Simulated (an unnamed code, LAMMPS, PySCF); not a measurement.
**How well does each level of theory give the cohesive energy of cubic BN?**

Reference value: 6.76 eV/atom (measured, static lattice: zero-point vibration energy added; as tabulated in Mejia-Rodriguez and Trickey (2018), arXiv:1807.09216).

```
level (code)                  value (eV/atom)  cell (Å³/atom)  error (eV/atom)
----------------------------  ---------------  --------------  ---------------
Tersoff BNC.tersoff (LAMMPS)             7.78            5.33            +1.02
LDA (unnamed code)                             8.05            5.74            +1.29
PBE (unnamed code)                             6.94            5.95            +0.18
PBE-D3(BJ) (unnamed code)                      7.15            5.86            +0.39
r²SCAN (unnamed code)                          6.81            5.88            +0.05
PBE0 (unnamed code)                            6.84            5.82            +0.08
MP2 (PySCF)                        7.13 ± 0.1            5.86            +0.37
```

Leaving aside Tersoff BNC.tersoff, which can be fitted to such values or carry a doubt: Nearest, and alike: r²SCAN (+0.05 eV/atom), PBE0 (+0.08 eV/atom). LDA (+1.29 eV/atom) misses by most. Within 0.2 eV/atom: PBE, r²SCAN, PBE0. The lowest first-principles rung that does so: DFT without exact exchange (PBE, r²SCAN). All 6 levels lie above the reference.

A ± on a computed value is a rough bar: the spread of its extrapolation, a floor set from checks against published values, or a statistical error. Tersoff BNC.tersoff: the potential file covers more elements than this solid holds. Each level is taken at its own relaxed cell. Cutoffs and k meshes differ between the levels. The unnamed code's density-functional and Hartree–Fock values are scalar-relativistic unless marked +SOC, with PAW data made under PBE.

Empirical potentials (Tersoff BNC.tersoff) are fitted to chosen data, which need not cover the solid at hand: agreement can be built in, and what lay outside the fit can be far off.

Differences are worked out from the printed values.

The unnamed code is a first-principles code.
